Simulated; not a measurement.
# HO (quartet): inputs that go wrong

2 inputs are run for HO (quartet) as typed; the log has to tell whether the result can be used and what must change.

Method: the settings change from run to run; program: unnamed code, Gaussian basis.

12 further runs of the same task are left out: 4 that didn't finish, 8 set aside as unsound or not needed. Runs told in other sessions of the task aren't counted.

## (1) The geometry

The geometry is a PBE0/def2-TZVP stationary point (not a proven minimum) of the parent state, kept for this charge and spin.

2 atoms, charge 0, spin multiplicity 4.

Atoms are counted from 1 here; the program's logs count them from 0.

Bond lengths: O1–H2 0.973 Å.

## (2) Try 1

Contents of in.yaml:

```yaml
crystal:
  periodic: [false, false, false]
  atoms:
    - {symbol: O, position_ang: [0.000000, 0.000000, 0.000000]}
    - {symbol: H, position_ang: [0.000000, 0.000000, 1.838882]}
basis:
  gaussian: {orbitals: x2c-TZVPPall}
magnetization: {spin_polarized: false, initial_magnetization: 3}
correlation: {method: mp2, electrons: outside_noble_gas}
```

Command:

```console
dft run in.yaml --threads 1 --pin off --events-out ev --progress --plain --max-ram 2393MiB
```

The program printed:

```text
Functional definition: HF
  name "HF"
  cite "Fock, Z. Phys. 61, 126 (1930) doi:10.1007/BF01340294"
  parent pbe
  exchange = exact_x
  correlation = 0
274 factors; integrals over basis functions are off by at most 6.2e-4 eV
mean field evaluation 1: about -2048.9698 eV, gradient 1.4e1 eV
mean field evaluation 2: about -2048.9850 eV, gradient 1.4e1 eV
mean field evaluation 4: about -2050.2366 eV, gradient 2.4e0 eV
mean field evaluation 8: about -2050.2749 eV, gradient 8.5e-2 eV
mean field evaluation 16: about -2050.0194 eV, gradient 2.2e-1 eV
mean field evaluation 32: about -2050.0766 eV, gradient 5.7e0 eV
mean field -2050.27497732 eV, -75.3462156904 hartree, gradient 2.5e-6 eV, S^2 3.750000; 7 other end points of the search recorded, 0 dependent functions left out
mean field evaluation 64: about -2048.0280 eV, gradient 1.5e1 eV
mean field evaluation 96: about -2050.2157 eV, gradient 1.1e0 eV
1 core orbitals not correlated: weight in the atoms' cores, before any rotation towards them, 1.000 or more for the frozen orbitals, at most 0.000 for the correlated occupied ones
reference -2050.27497732 eV, -75.3462156904 hartree; 5, 2 occupied and 39, 42 virtual orbitals, 274 factors
second order -4.01882848 eV of doubles, -0.13360252 eV of singles
Total energy: -2054.42740833 eV, -75.4988147152 hartree
Relativity: scalar
```

It took 0.45 s on 1 thread of AMD EPYC 7B13, shared host.

What is wrong: The run converged, which proves nothing about the input. The coordinates are scaled by the bohr-ångström factor. The shortest distance is 1.84 Å, against 0.97 Å in the geometry of step 1. Its energy belongs to another geometry. Cure: restore the coordinates in ångström.

## (3) Try 2

Contents of in.yaml:

```yaml
crystal:
  periodic: [false, false, false]
  atoms:
    - {symbol: O, position_ang: [0.000000, 0.000000, 0.000000]}
    - {symbol: H, position_ang: [0.000000, 0.000000, 0.973108]}
basis:
  gaussian: {orbitals: def2-TZVPP}
magnetization: {spin_polarized: false, initial_magnetization: 3}
correlation: {method: fci, electrons: all}
scf: {lower_state_search: off}
```

Same command.

The program printed:

```text
Functional definition: HF
  name "HF"
  cite "Fock, Z. Phys. 61, 126 (1930) doi:10.1007/BF01340294"
  parent pbe
  exchange = exact_x
  correlation = 0
these checks for a lower state are left out or cut short: stability, starts, cluster_reference, orbital_swaps, neighbouring_geometries, increment
496 factors; integrals over basis functions are off by at most 2.2e-7 eV
mean field evaluation 1: about -2044.1329 eV, gradient 2.0e1 eV
mean field evaluation 2: about -2044.1805 eV, gradient 1.9e1 eV
mean field evaluation 4: about -2045.6607 eV, gradient 1.4e0 eV
mean field evaluation 8: about -2045.6666 eV, gradient 2.4e-3 eV
mean field -2045.66658666 eV, -75.1768604573 hartree, gradient 2.7e-6 eV, S^2 3.750000; 0 other end points of the search recorded, 0 dependent functions left out
reference -2045.66658666 eV, -75.1768604573 hartree; 6, 3 occupied and 39, 42 virtual orbitals, 496 factors
Error: with vectors over 28896559472 determinants and the model space of their search the run needs 4269.44 GiB of the host's memory, and 2.33 GiB are given
refused for memory
```

Run time: 1.9 s. Hardware: 1 thread of AMD EPYC 7B13, shared host; peak memory 0.49 GiB.

Diagnosis: The run was refused for memory. The method is too large for the memory allowed. To mend it, freeze cores, shrink the basis or take a lower level.

## (4) Summary

```
try                     level          ended                                                   cause    time
  1  MP2 on ROHF/x2c-TZVPPall      converged  the coordinates are scaled by the bohr-ångström factor  0.45 s
  2            FCI/def2-TZVPP  out of memory          the method is too large for the memory allowed   1.9 s
```

1 converged, 1 out of memory. The input that converges on a wrong geometry or spin is the dangerous one: no error points at it, so geometry and ⟨S²⟩ have to be checked.
